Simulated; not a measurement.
# AlBH (doublet): one geometry, many settings at distance B1–H3 = 1.637 Å, part 2 of 2

Gaussian basis; the settings change from run to run. The steps go on from the part before.

## (5) NEVPT2(5,3)/6-31G

Input file in.yaml:

```yaml
crystal:
  periodic: [false, false, false]
  atoms:
    - {symbol: B, position_ang: [0.000000, -0.118670, 0.169871]}
    - {symbol: Al, position_ang: [0.000000, -0.060039, -1.949504]}
    - {symbol: H, position_ang: [0.000000, 0.178709, 1.779633]}
basis:
  gaussian: {orbitals: 6-31G}
magnetization: {spin_polarized: false, initial_magnetization: 1}
correlation: {method: sc_nevpt2, electrons: all, active_space: {window: {electrons: 5, orbitals: 3}}}
scf: {lower_state_search: off}
```

Started as:

```console
$ dft run in.yaml --threads 1 --pin off --events-out ev --progress --plain --max-ram 2393MiB
```

Standard output, shortened:

```text
Functional definition: HF
  name "HF"
  cite "Fock, Z. Phys. 61, 126 (1930) doi:10.1007/BF01340294"
  parent pbe
[...]
296 factors; integrals over basis functions are off by at most 3.0e-4 eV
[...]
mean field -7264.82796867 eV, -266.9775035712 hartree, gradient 1.4e-6 eV, S^2 0.750000; 0 other end points of the search recorded, 0 dependent functions left out
reference -7264.82796867 eV, -266.9775035712 hartree; 10, 9 occupied and 14, 15 virtual orbitals, 296 factors
state -7264.84370436 eV, -266.9780818472 hartree
state -7264.84370436 eV, -266.9780818472 hartree; corrected -7266.58799969 eV, -267.0421835183 hartree
WARN: 2 active orbitals are nearly empty or full. The corrections depend on them more than the energy does, and are more stable in an active space without them
Total energy: -7266.58799969 eV, -267.0421835183 hartree
Checks for a lower state left out: stability, starts, cluster_reference, orbital_swaps, neighbouring_geometries, increment
```

It took 0.42 s on 1 thread of Arm Neoverse N1, shared host.

From the report: 3 determinants; active occupations 2.00, 2.00, 1.00. The report marks this result as in doubt.

## (6) CISD/cc-pVDZ

Input file in.yaml:

```yaml
crystal:
  periodic: [false, false, false]
  atoms:
    - {symbol: B, position_ang: [0.000000, -0.118670, 0.169871]}
    - {symbol: Al, position_ang: [0.000000, -0.060039, -1.949504]}
    - {symbol: H, position_ang: [0.000000, 0.178709, 1.779633]}
basis:
  gaussian: {orbitals: cc-pVDZ, fitting: {mean_field: def2-universal-jkfit}}
magnetization: {spin_polarized: false, initial_magnetization: 1}
correlation: {active_space: {ras: {orbitals: [3, 1, 27], electrons: 7, max_holes: 2, max_particles: 2}, fixed_orbitals: true}}
scf: {lower_state_search: light}
```

The command is unchanged.

Standard output:

```text
Functional definition: HF
  name "HF"
  cite "Fock, Z. Phys. 61, 126 (1930) doi:10.1007/BF01340294"
  parent pbe
  exchange = exact_x
  correlation = 0
221 factors; integrals over basis functions are off by at most 4.4e-1 eV
mean field evaluation 1: about -7264.8773 eV, gradient 8.6e0 eV
mean field evaluation 2: about -7265.6179 eV, gradient 3.8e0 eV
mean field evaluation 4: about -7265.8219 eV, gradient 5.6e-1 eV
mean field evaluation 8: about -7265.8295 eV, gradient 1.2e-1 eV
mean field evaluation 16: about -7265.8391 eV, gradient 1.2e-3 eV
mean field evaluation 32: about -7265.8286 eV, gradient 2.9e-2 eV
mean field evaluation 64: about -7265.8286 eV, gradient 2.5e-5 eV
mean field -7265.83905843 eV, -267.0146604346 hartree, gradient 1.7e-6 eV, S^2 0.750000; 9 other end points of the search recorded, 0 dependent functions left out
reference -7265.83905843 eV, -267.0146604346 hartree; 10, 9 occupied and 27, 28 virtual orbitals, 221 factors
state -7269.54066773 eV, -267.1506920675 hartree
Total energy: -7269.54066773 eV, -267.1506920675 hartree
```

Wall time 1.6 s (1 thread of Arm Neoverse N1, shared host).

From the report: 9,877 determinants.

## (7) BCCD/6-31G

Input file in.yaml:

```yaml
crystal:
  periodic: [false, false, false]
  atoms:
    - {symbol: B, position_ang: [0.000000, -0.118670, 0.169871]}
    - {symbol: Al, position_ang: [0.000000, -0.060039, -1.949504]}
    - {symbol: H, position_ang: [0.000000, 0.178709, 1.779633]}
basis:
  gaussian: {orbitals: 6-31G}
magnetization: {spin_polarized: true, initial_magnetization: 1}
hamiltonian: {xc: {name: PBE0}}
correlation: {method: bccd, electrons: all}
scf: {omitted_lower_state_checks: [cluster_reference]}
```

The command is unchanged.

Standard output, shortened:

```text
Functional definition: PBE0
  name "PBE0"
  cite "Adamo & Barone, J. Chem. Phys. 110, 6158 (1999) doi:10.1063/1.478522"
  cite "Perdew, Burke & Ernzerhof, Phys. Rev. Lett. 77, 3865 (1996) doi:10.1103/PhysRevLett.77.3865"
  parent pbe
[...]
296 factors; integrals over basis functions are off by at most 3.0e-4 eV
[...]
mean field -7279.27143496 eV, -267.5082911675 hartree, gradient 2.5e-9 eV, S^2 0.968848; 4 other end points of the search recorded, 0 dependent functions left out
reference -7264.69375423 eV, -266.9725712817 hartree; 10, 9 occupied and 14, 15 virtual orbitals, 296 factors
second order -2.06483145 eV of doubles, -0.15443100 eV of singles
cycle   1  -2.64805033 eV  change   -4.3e-1 eV  update   7.7e-2
[...]
cycle  21  -3.00155597 eV  change   -8.6e-6 eV  update   1.7e-5
Total energy: -7267.69531020 eV, -267.0828764290 hartree
Checks for a lower state left out: cluster_reference
```

Wall time 11 s (1 thread of Arm Neoverse N1, shared host).

From the report: ⟨S²⟩ of the determinant 0.969 (pure doublet: 0.75); correlation -3.0016 eV; largest double amplitude 0.10.

## (8) BCCD(T) on UHF/6-31++G**

Input file in.yaml:

```yaml
crystal:
  periodic: [false, false, false]
  atoms:
    - {symbol: B, position_ang: [0.000000, -0.118670, 0.169871]}
    - {symbol: Al, position_ang: [0.000000, -0.060039, -1.949504]}
    - {symbol: H, position_ang: [0.000000, 0.178709, 1.779633]}
basis:
  gaussian: {orbitals: "6-31++G**"}
magnetization: {spin_polarized: true, initial_magnetization: 1}
correlation: {method: bccd_t, electrons: outside_noble_gas}
scf: {lower_state_search: off}
```

Launched as before.

Standard output, shortened:

```text
Functional definition: HF
  name "HF"
  cite "Fock, Z. Phys. 61, 126 (1930) doi:10.1007/BF01340294"
  parent pbe
[...]
404 factors; integrals over basis functions are off by at most 1.3e-3 eV
[...]
mean field -7265.52376930 eV, -267.0030737730 hartree, gradient 7.6e-6 eV, S^2 1.223071; 0 other end points of the search recorded, 0 dependent functions left out
6 core orbitals not correlated: weight in the atoms' cores, before any rotation towards them, 1.000 or more for the frozen orbitals, at most 0.000 for the correlated occupied ones
reference -7265.52376930 eV, -267.0030737730 hartree; 4, 3 occupied and 38, 39 virtual orbitals, 404 factors
second order -2.56283104 eV of doubles, -0.00000000 eV of singles
cycle   1  -3.13348275 eV  change   -5.7e-1 eV  update   8.7e-2
[...]
cycle  24  -3.65257033 eV  change    1.4e-6 eV  update   2.3e-6
perturbative correction -0.13715712 eV, -0.0050404310 hartree
Total energy: -7269.31349675 eV, -267.1423436880 hartree
Checks for a lower state left out: stability, starts, cluster_reference, orbital_swaps, neighbouring_geometries, increment
```

Wall time 2 s (1 thread of Arm Neoverse N1, shared host).

From the report: ⟨S²⟩ of the determinant 1.223 (pure doublet: 0.75); correlation -3.7897 eV; largest double amplitude 0.07.

## (9) CCSDT/6-31G

Input file in.yaml:

```yaml
crystal:
  periodic: [false, false, false]
  atoms:
    - {symbol: B, position_ang: [0.000000, -0.118670, 0.169871]}
    - {symbol: Al, position_ang: [0.000000, -0.060039, -1.949504]}
    - {symbol: H, position_ang: [0.000000, 0.178709, 1.779633]}
basis:
  gaussian: {orbitals: 6-31G}
magnetization: {spin_polarized: true, initial_magnetization: 1}
hamiltonian: {xc: {name: B3LYP}}
correlation: {method: ccsdt, electrons: outside_noble_gas}
accuracy: high
scf: {omitted_lower_state_checks: [cluster_reference]}
```

Launched as before.

Standard output, shortened:

```text
Functional definition: B3LYP
  name "B3LYP"
  cite "Stephens, Devlin, Chabalowski & Frisch, J. Phys. Chem. 98, 11623 (1994) doi:10.1021/j100096a001"
  cite "Becke, Phys. Rev. A 38, 3098 (1988) doi:10.1103/PhysRevA.38.3098"
  cite "Lee, Yang & Parr, Phys. Rev. B 37, 785 (1988) doi:10.1103/PhysRevB.37.785"
  cite "Vosko, Wilk & Nusair, Can. J. Phys. 58, 1200 (1980) doi:10.1139/p80-159"
[...]
519 factors; integrals over basis functions are off by at most 3.3e-9 eV
[...]
mean field -7284.18471101 eV, -267.6888507320 hartree, gradient 2.3e-9 eV, S^2 0.781721; 8 other end points of the search recorded, 0 dependent functions left out
6 core orbitals not correlated: weight in the atoms' cores, before any rotation towards them, 1.000 or more for the frozen orbitals, at most 0.000 for the correlated occupied ones
reference -7264.60223272 eV, -266.9692079283 hartree; 4, 3 occupied and 14, 15 virtual orbitals, 519 factors
second order -1.98897264 eV of doubles, -0.14740023 eV of singles
cycle   1  -2.59784105 eV  change   -4.6e-1 eV  update   8.4e-2
[...]
cycle  54  -3.02742722 eV  change  -7.1e-11 eV  update  5.5e-10
Total energy: -7267.62965994 eV, -267.0804638264 hartree
Checks for a lower state left out: cluster_reference
```

Run time: 37 s. Hardware: 1 thread of Arm Neoverse N1, shared host.

From the report: ⟨S²⟩ of the determinant 0.782 (pure doublet: 0.75); correlation -3.0274 eV; T1 0.031; largest double amplitude 0.11. The orbitals are Kohn-Sham ones, so correlation energy and T1 don't compare with those on Hartree-Fock orbitals.

## (10) CCSDT(Q)/B/6-31G

Input file in.yaml:

```yaml
crystal:
  periodic: [false, false, false]
  atoms:
    - {symbol: B, position_ang: [0.000000, -0.118670, 0.169871]}
    - {symbol: Al, position_ang: [0.000000, -0.060039, -1.949504]}
    - {symbol: H, position_ang: [0.000000, 0.178709, 1.779633]}
basis:
  gaussian: {orbitals: 6-31G}
magnetization: {spin_polarized: false, initial_magnetization: 1}
hamiltonian: {xc: {name: PBE0}}
correlation: {method: ccsdt_q_b, electrons: outside_noble_gas}
scf: {lower_state_search: off}
output: {forces: true}
```

Same command.

Standard output, shortened:

```text
Functional definition: PBE0
  name "PBE0"
  cite "Adamo & Barone, J. Chem. Phys. 110, 6158 (1999) doi:10.1063/1.478522"
  cite "Perdew, Burke & Ernzerhof, Phys. Rev. Lett. 77, 3865 (1996) doi:10.1103/PhysRevLett.77.3865"
  parent pbe
[...]
496 factors; integrals over basis functions are off by at most 2.0e-7 eV
[...]
mean field -7279.23640233 eV, -267.5070037422 hartree, gradient 1.7e-9 eV, S^2 0.750000; 0 other end points of the search recorded, 0 dependent functions left out
6 core orbitals not correlated: weight in the atoms' cores, before any rotation towards them, 1.000 or more for the frozen orbitals, at most 0.000 for the correlated occupied ones
reference -7264.62080300 eV, -266.9698903733 hartree; 4, 3 occupied and 14, 15 virtual orbitals, 496 factors
second order -1.98198410 eV of doubles, -0.11889428 eV of singles
cycle   1  -2.58347839 eV  change   -4.8e-1 eV  update   8.6e-2
[...]
cycle  13  -3.02305307 eV  change  -1.0e-10 eV  update   2.0e-9
perturbative correction -0.00474484 eV, -0.0001743695 hartree
[...]
Total energy: -7267.64860091 eV, -267.0811598941 hartree
Atom 0 at     0.000000    -0.118670     0.169871 Å, force     0.000000     0.469488     4.341820 eV/Å
Atom 1 at     0.000000    -0.060039    -1.949504 Å, force    -0.000000     0.067605    -1.186581 eV/Å
Atom 2 at     0.000000     0.178709     1.779633 Å, force    -0.000000    -0.537093    -3.155240 eV/Å
Dipole moment:     0.000000    -0.077257    -0.016967 e Å
Checks for a lower state left out: starts, cluster_reference, orbital_swaps, neighbouring_geometries, increment
```

Wall time 31 s (1 thread of Arm Neoverse N1, shared host).

From the report: correlation -3.0278 eV; T1 0.021; largest double amplitude 0.11. The orbitals are Kohn-Sham ones, so correlation energy and T1 don't compare with those on Hartree-Fock orbitals.

## (11) All runs side by side

Where basis and cores are those of an earlier FCI/6-31G run (-7267.6899 eV), and the state is the same kind, the miss against it is given. † marks a result that the program doubts.

```tsv
level	correlated	functions	energy (eV)	from FCI (meV)	time
MP2 on ROHF/def2-mTZVP	valence	44	-7268.4722		4.1 s
CCSDT on UHF/6-31G	outside noble gas	24	-7267.6837	6.2	17 s
MRCISD+Q(relaxed)(5,5)/STO-3G †	outside noble gas	15	-7178.0251		2.1 s
NEVPT2(5,3)/6-31G †	all	24	-7266.5880		0.42 s
CISD/cc-pVDZ	outside noble gas	37	-7269.5407		1.6 s
BCCD/6-31G (on PBE0 orbitals)	all	24	-7267.6953		11 s
BCCD(T) on UHF/6-31++G**	outside noble gas	48	-7269.3135		2 s
CCSDT/6-31G (on B3LYP orbitals)	outside noble gas	24	-7267.6297	60.3	37 s
CCSDT(Q)/B/6-31G (on PBE0 orbitals)	outside noble gas	24	-7267.6486	41.3	31 s
```

## (12) Summary of results

What follows sums up all 2 parts.

| quantity | value |
| --- | --- |
| runs | 9 |
| quickest | NEVPT2(5,3)/6-31G †, 0.42 s |
| slowest | CCSDT/6-31G (on B3LYP orbitals), 37 s |

What this shows: Total energies in different bases, with other cores or another treatment of relativity can't be set against each other. CCSDT/6-31G (on B3LYP orbitals) took 87 times as long as NEVPT2(5,3)/6-31G †; the jobs differ in more than the method. Among the correlated runs with a miss given, it spans +6 to +60 meV. Cores frozen from Kohn-Sham orbitals shift the total energy.
